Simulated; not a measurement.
**Al2H2+ (quartet): correlated methods under varied settings**

Aim: run Al2H2+ (quartet) at one geometry under a spread of methods and options, and see what each costs and gives.

Program: an electronic-structure code, Gaussian basis. Level of theory: the settings change from run to run. These are calculated values, not measurements.

18 further runs of the same task are left out: 9 that didn't finish, 9 set aside as unsound or not needed.

## (1) What is computed

The geometry is a PBE0/def2-TZVP stationary point (not a proven minimum) of the parent state, kept for this charge and spin.

4 atoms, charge 1, spin multiplicity 4.

Atoms are counted from 1 here; the program's logs count them from 0.

Bond lengths: Al1–Al2 2.300 Å, Al1–H3 1.575 Å, Al2–H4 1.575 Å. Angles: Al2–Al1–H3 180.0°, Al1–Al2–H4 180.0°.

## (2) HF/6-31G

in.yaml

```yaml
crystal:
  periodic: [false, false, false]
  atoms:
    - {symbol: Al, position_ang: [0.000000, 0.000000, 1.150006]}
    - {symbol: Al, position_ang: [0.000000, 0.000000, -1.150006]}
    - {symbol: H, position_ang: [0.000000, 0.000000, 2.724549]}
    - {symbol: H, position_ang: [0.000000, 0.000000, -2.724549]}
basis:
  gaussian: {orbitals: 6-31G}
total_charge: 1
magnetization: {spin_polarized: true, initial_magnetization: 3}
hamiltonian: {xc: hf}
accuracy: high
output: {forces: true, orbitals: {seedname: orbitals}}
```

Started as:

```console
dft run in.yaml --threads 1 --pin off --events-out ev --progress --plain --max-ram 2393MiB
```

Output:

```text
Functional definition: HF
  name "HF"
  cite "Fock, Z. Phys. 61, 126 (1930) doi:10.1007/BF01340294"
  parent pbe
  exchange = exact_x
  correlation = 0
619 factors; integrals over basis functions are off by at most 3.7e-9 eV
mean field evaluation 1: about -13182.5766 eV, gradient 5.9e0 eV
mean field evaluation 2: about -13182.6220 eV, gradient 5.9e0 eV
mean field evaluation 4: about -13183.4106 eV, gradient 9.2e-1 eV
mean field evaluation 8: about -13183.4732 eV, gradient 2.2e-1 eV
mean field evaluation 16: about -13183.4780 eV, gradient 2.8e-8 eV
mean field evaluation 32: about -13180.7877 eV, gradient 3.2e0 eV
mean field evaluation 64: about -13182.0927 eV, gradient 2.7e0 eV
mean field evaluation 96: about -13179.2480 eV, gradient 3.8e0 eV
mean field -13183.47795394 eV, -484.4838787251 hartree, gradient 2.7e-8 eV, S^2 3.756311; 0 other end points of the search recorded, 0 dependent functions left out
the calculation of the forces begins
reference -13183.47795394 eV, -484.4838787251 hartree; 15, 12 occupied and 15, 18 virtual orbitals, 619 factors
Total energy: -13183.47795394 eV, -484.4838787251 hartree
Atom 0 at     0.000000     0.000000     1.150006 Å, force     0.000000    -0.000000     1.419635 eV/Å
Atom 1 at     0.000000     0.000000    -1.150006 Å, force    -0.000000     0.000000    -1.419635 eV/Å
Atom 2 at     0.000000     0.000000     2.724549 Å, force    -0.000000     0.000000     0.014586 eV/Å
Atom 3 at     0.000000     0.000000    -2.724549 Å, force     0.000000    -0.000000    -0.014586 eV/Å
Dipole moment:    -0.000000     0.000000     0.000000 e Å
```

Run time: 3 s. Hardware: 1 thread of Intel Xeon at 2.50GHz, shared host.

From the report: ⟨S²⟩ of the determinant 3.756 (pure quartet: 3.75).

## (3) CCSD(T) on ROHF/def2-mTZVP

in.yaml: that of step 2 with these lines changed.

```diff
@@ -8,7 +8,5 @@
 basis:
-  gaussian: {orbitals: 6-31G}
+  gaussian: {orbitals: def2-mTZVP}
 total_charge: 1
-magnetization: {spin_polarized: true, initial_magnetization: 3}
-hamiltonian: {xc: hf}
-accuracy: high
-output: {forces: true, orbitals: {seedname: orbitals}}
+magnetization: {spin_polarized: false, initial_magnetization: 3}
+correlation: {method: ccsd_t, electrons: outside_noble_gas}
```

Same command.

Output, shortened:

```text
Functional definition: HF
  name "HF"
  cite "Fock, Z. Phys. 61, 126 (1930) doi:10.1007/BF01340294"
  parent pbe
[...]
458 factors; integrals over basis functions are off by at most 1.0e-3 eV
[...]
mean field -13185.42627427 eV, -484.5554781767 hartree, gradient 6.2e-6 eV, S^2 3.750000; 2 other end points of the search recorded, 0 dependent functions left out
determinant -13185.42627427 eV, -484.5554781767 hartree, with singles and doubles -13188.02036327 eV, -484.6508091888 hartree
determinant -13183.39475993 eV, -484.4808214016 hartree, with singles and doubles -13186.50042747 eV, -484.5949525785 hartree
determinant -13182.39838340 eV, -484.4442052395 hartree, with singles and doubles -13185.15162484 eV, -484.5453849960 hartree
10 core orbitals not correlated: weight in the atoms' cores, before any rotation towards them, 1.000 or more for the frozen orbitals, at most 0.000 for the correlated occupied ones
reference -13185.42627427 eV, -484.5554781767 hartree; 5, 2 occupied and 35, 38 virtual orbitals, 458 factors
second order -1.76966732 eV of doubles, -0.00818966 eV of singles
cycle   1  -2.58756529 eV  change   -1.2e-1 eV  update   2.7e-2
[...]
cycle  11  -2.63198377 eV  change    1.1e-7 eV  update   4.7e-6
perturbative correction -0.10952666 eV, -0.0040250305 hartree
Total energy: -13188.16778471 eV, -484.6562268267 hartree
```

It took 5.5 s on 1 thread of Intel Xeon at 2.50GHz, shared host.

From the report: correlation -2.7415 eV; T1 0.059; largest double amplitude 0.10.

## (4) BCCD(T) on ROHF/6-31G*

in.yaml: that of step 3 with these lines changed.

```diff
@@ -8,5 +8,6 @@
 basis:
-  gaussian: {orbitals: def2-mTZVP}
+  gaussian: {orbitals: "6-31G*"}
 total_charge: 1
 magnetization: {spin_polarized: false, initial_magnetization: 3}
-correlation: {method: ccsd_t, electrons: outside_noble_gas}
+correlation: {method: bccd_t, electrons: valence}
+output: {forces: true}
```

The command is unchanged.

Output, shortened:

```text
Functional definition: HF
  name "HF"
  cite "Fock, Z. Phys. 61, 126 (1930) doi:10.1007/BF01340294"
  parent pbe
[...]
394 factors; integrals over basis functions are off by at most 1.0e-3 eV
[...]
mean field -13185.07708278 eV, -484.5426456258 hartree, gradient 1.3e-6 eV, S^2 3.750000; 2 other end points of the search recorded, 0 dependent functions left out
determinant -13185.07708278 eV, -484.5426456258 hartree, with singles and doubles -13187.72124411 eV, -484.6398167625 hartree
determinant -13182.74298171 eV, -484.4568689936 hartree, with singles and doubles -13185.91598528 eV, -484.5734747243 hartree
determinant -13181.72625651 eV, -484.4195050317 hartree, with singles and doubles -13184.66854439 eV, -484.5276321171 hartree
10 core orbitals not correlated: weight in the atoms' cores, before any rotation towards them, 1.000 or more for the frozen orbitals, at most 0.000 for the correlated occupied ones
reference -13185.07708278 eV, -484.5426456258 hartree; 5, 2 occupied and 27, 30 virtual orbitals, 394 factors
second order -1.77768972 eV of doubles, -0.00945325 eV of singles
cycle   1  -2.65383241 eV  change   -9.7e-3 eV  update   2.3e-2
[...]
cycle  13  -2.63603358 eV  change   -9.1e-7 eV  update   8.5e-7
perturbative correction -0.11309375 eV, -0.0041561187 hartree
[...]
Total energy: -13187.82621011 eV, -484.6436741920 hartree
Atom 0 at     0.000000     0.000000     1.150006 Å, force     0.000000    -0.000000     0.177232 eV/Å
Atom 1 at     0.000000     0.000000    -1.150006 Å, force    -0.000000    -0.000000    -0.177232 eV/Å
Atom 2 at     0.000000     0.000000     2.724549 Å, force     0.000000     0.000000     0.323747 eV/Å
Atom 3 at     0.000000     0.000000    -2.724549 Å, force    -0.000000    -0.000000    -0.323747 eV/Å
Dipole moment:    -0.000000     0.000000    -0.000000 e Å
```

It took 7.5 s on 1 thread of Intel Xeon at 2.50GHz, shared host.

From the report: correlation -2.7491 eV; largest double amplitude 0.09.

## (5) MRCISD+Q(3,5)/6-31G

in.yaml: that of step 4 with these lines changed.

```diff
@@ -8,6 +8,5 @@
 basis:
-  gaussian: {orbitals: "6-31G*"}
+  gaussian: {orbitals: 6-31G}
 total_charge: 1
 magnetization: {spin_polarized: false, initial_magnetization: 3}
-correlation: {method: bccd_t, electrons: valence}
-output: {forces: true}
+correlation: {method: fic_mrcisd_q, electrons: outside_noble_gas, active_space: {window: {electrons: 3, orbitals: 5}, states: [{multiplicity: 4, weights: [1, 0.5, 0.5, 1]}]}}
```

Launched as before.

Output, shortened:

```text
Functional definition: HF
  name "HF"
  cite "Fock, Z. Phys. 61, 126 (1930) doi:10.1007/BF01340294"
  parent pbe
[...]
588 factors; integrals over basis functions are off by at most 1.3e-7 eV
[...]
mean field -13183.46007127 eV, -484.4832215489 hartree, gradient 2.3e-6 eV, S^2 3.750000; 2 other end points of the search recorded, 0 dependent functions left out
reference -13183.46007127 eV, -484.4832215489 hartree; 15, 12 occupied and 15, 18 virtual orbitals, 588 factors
state -13183.48111564 eV, -484.4839949154 hartree
state -13181.49970575 eV, -484.4111794450 hartree
state -13181.48276187 eV, -484.4105567688 hartree
state -13180.81387756 eV, -484.3859757237 hartree
contracted CI cycle   1: correlation 0.00000000 eV, 0.0000000000 hartree, residual 7.75e0 eV
contracted CI cycle   2: correlation -1.92160733 eV, -0.0706177670 hartree, residual 2.02e0 eV
[...]
contracted CI cycle   4: correlation -1.98929456 eV, -0.0731052267 hartree, residual 2.81e-1 eV
contracted CI cycle   5: correlation -1.99285548 eV, -0.0732360881 hartree, residual 1.46e-1 eV
contracted CI cycle   6: correlation -1.99367714 eV, -0.0732662835 hartree, residual 6.94e-2 eV
contracted CI cycle   7: correlation -1.99381611 eV, -0.0732713908 hartree, residual 2.34e-2 eV
contracted CI cycle   8: correlation -1.99383037 eV, -0.0732719148 hartree, residual 6.46e-3 eV
contracted CI cycle   9: correlation -1.99383174 eV, -0.0732719651 hartree, residual 2.34e-3 eV
contracted CI cycle  10: correlation -1.99383195 eV, -0.0732719727 hartree, residual 9.64e-4 eV
contracted CI cycle  11: correlation -1.99383201 eV, -0.0732719748 hartree, residual 6.08e-4 eV
contracted CI cycle  12: correlation -1.99383203 eV, -0.0732719755 hartree, residual 2.34e-4 eV
state -13180.81387756 eV, -484.3859757237 hartree; corrected -13183.05687065 eV, -484.4684041997 hartree
Total energy: -13184.50016971 eV, -484.5214444615 hartree
```

It took 5.5 s on 1 thread of Intel Xeon at 2.50GHz, shared host.

From the report: 2 determinants; active occupations (of the averaged states) 1.00, 0.83, 0.50, 0.34, 0.34.

## (6) CCSD(T)/6-31G*

in.yaml

```yaml
crystal:
  periodic: [false, false, false]
  atoms:
    - {symbol: Al, position_ang: [0.000000, 0.000000, 1.150006]}
    - {symbol: Al, position_ang: [0.000000, 0.000000, -1.150006]}
    - {symbol: H, position_ang: [0.000000, 0.000000, 2.724549]}
    - {symbol: H, position_ang: [0.000000, 0.000000, -2.724549]}
basis:
  gaussian: {orbitals: "6-31G*"}
total_charge: 1
magnetization: {spin_polarized: false, initial_magnetization: 3}
hamiltonian: {xc: {name: PBE}}
correlation: {method: ccsd_t, electrons: all}
accuracy: high
```

Launched as before.

Output, shortened:

```text
Functional definition: PBE
  name "PBE"
  cite "Perdew, Burke & Ernzerhof, Phys. Rev. Lett. 77, 3865 (1996) doi:10.1103/PhysRevLett.77.3865"
  parent pbe
[...]
742 factors; integrals over basis functions are off by at most 3.9e-9 eV
[...]
mean field -13205.38910345 eV, -485.2890986176 hartree, gradient 1.8e-8 eV, S^2 3.750000; 3 other end points of the search recorded, 0 dependent functions left out
reference -13184.21210204 eV, -484.5108581700 hartree; 15, 12 occupied and 27, 30 virtual orbitals, 742 factors
second order -2.94261360 eV of doubles, -0.49142314 eV of singles
cycle   1  -3.75272774 eV  change   -3.2e-1 eV  update   7.0e-2
[...]
cycle  23  -3.98178547 eV  change    2.2e-9 eV  update   2.3e-9
perturbative correction -0.14178332 eV, -0.0052104410 hartree
Total energy: -13188.33567083 eV, -484.6623965279 hartree
```

It took 23 s on 1 thread of Intel Xeon at 2.50GHz, shared host.

From the report: correlation -4.1236 eV; T1 0.021; largest double amplitude 0.09. The orbitals are Kohn-Sham ones, so correlation energy and T1 don't compare with those on Hartree-Fock orbitals.

## (7) CCSDT on UHF/def2-SVP

in.yaml

```yaml
crystal:
  periodic: [false, false, false]
  atoms:
    - {symbol: Al, position_ang: [0.000000, 0.000000, 1.150006]}
    - {symbol: Al, position_ang: [0.000000, 0.000000, -1.150006]}
    - {symbol: H, position_ang: [0.000000, 0.000000, 2.724549]}
    - {symbol: H, position_ang: [0.000000, 0.000000, -2.724549]}
basis:
  gaussian: {orbitals: def2-SVP}
total_charge: 1
magnetization: {spin_polarized: true, initial_magnetization: 3}
correlation: {method: ccsdt, electrons: valence}
scf: {omitted_lower_state_checks: [cluster_reference]}
output: {forces: true}
```

Same command.

Output, shortened:

```text
Functional definition: HF
  name "HF"
  cite "Fock, Z. Phys. 61, 126 (1930) doi:10.1007/BF01340294"
  parent pbe
[...]
705 factors; integrals over basis functions are off by at most 1.9e-7 eV
[...]
mean field -13181.57236952 eV, -484.4138497891 hartree, gradient 7.3e-7 eV, S^2 3.754035; 0 other end points of the search recorded, 0 dependent functions left out
10 core orbitals not correlated: weight in the atoms' cores, before any rotation towards them, 1.000 or more for the frozen orbitals, at most 0.000 for the correlated occupied ones
reference -13181.57236952 eV, -484.4138497891 hartree; 5, 2 occupied and 31, 34 virtual orbitals, 705 factors
second order -2.09668497 eV of doubles, -0.00000000 eV of singles
cycle   1  -2.58476827 eV  change   -4.9e-1 eV  update   8.2e-2
[...]
cycle  20  -3.09545944 eV  change   -1.5e-7 eV  update   1.6e-7
[...]
Total energy: -13184.66782896 eV, -484.5276058253 hartree
Atom 0 at     0.000000     0.000000     1.150006 Å, force    -0.000000     0.000000     0.493808 eV/Å
Atom 1 at     0.000000     0.000000    -1.150006 Å, force     0.000000    -0.000000    -0.493808 eV/Å
Atom 2 at     0.000000     0.000000     2.724549 Å, force    -0.000000    -0.000000     0.123767 eV/Å
Atom 3 at     0.000000     0.000000    -2.724549 Å, force    -0.000000    -0.000000    -0.123767 eV/Å
Dipole moment:     0.000000     0.000000    -0.000000 e Å
Checks for a lower state left out: cluster_reference
```

It took 78 s on 1 thread of Intel Xeon at 2.50GHz, shared host; peak memory 0.42 GiB.

From the report: ⟨S²⟩ of the determinant 3.754 (pure quartet: 3.75); correlation -3.0955 eV; T1 0.055; largest double amplitude 0.10.

## (8) The runs in one table

Where basis and cores are those of an earlier FCI/6-31G run (-13185.8249 eV), and the state is the same kind, the miss against it is given.

```tsv
level	correlated	functions	energy (eV)	from FCI (meV)	time
HF/6-31G		30	-13183.4780	2346.9	3 s
CCSD(T) on ROHF/def2-mTZVP	outside noble gas	50	-13188.1678		5.5 s
BCCD(T) on ROHF/6-31G*	valence	42	-13187.8262		7.5 s
MRCISD+Q(3,5)/6-31G (mean of several states)	outside noble gas	30	-13184.5002		5.5 s
CCSD(T)/6-31G* (on PBE orbitals)	all	42	-13188.3357		23 s
CCSDT on UHF/def2-SVP	valence	46	-13184.6678		78 s
```

## (9) Results

```
quantity                        value
    runs                            6
quickest                HF/6-31G, 3 s
 slowest  CCSDT on UHF/def2-SVP, 78 s
```

**Reading.** Total energies in different bases, with other cores or another treatment of relativity can't be set against each other. CCSDT on UHF/def2-SVP took 26 times as long as HF/6-31G; the jobs differ in more than the method. Hartree-Fock, CASSCF and CASCI lack dynamic correlation by design.
